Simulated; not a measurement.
CsBr (CsCl type, Pm-3m), the unnamed program at the PBE level (PAW), all energies at zero smearing, with the estimated change up to a 700 eV cutoff added, with one set of potentials and settings (totals compare only within such a set). Cell of 2 atoms (1 Cs, 1 Br): -8457.484 eV.

| element | reference phase | E (eV/atom) |
|---|---|---|
| Cs | P6_3/mmc, 2 atoms in the cell | -5670.7673 |
| Br | Cmce, 4 atoms in the cell | -2783.1821 |

Formation energy per atom, worked out: (-8457.484 − 1×(-5670.7673) − 1×(-2783.1821))/2 = -1.767 eV/atom (-171 kJ per mol of atoms), at 0 K, without zero-point energy or fitted corrections.

Measured, for comparison: ΔH_f (eV/atom) -2.10 [room temperature; 298 K; as given in Amanda Wang, Ryan Kingsbury, Matthew McDermott et al., Scientific Reports (2021), doi:10.1038/s41598-021-94550-5] against -1.77. The calculation is for a static lattice.

Symmetry was held in the PBE relaxation. The references are the lowest solids computed at this level, not always the standard phases. Spin–orbit coupling is left out wherever it is not named.

Potentials: the later of the program's two PAW sets.
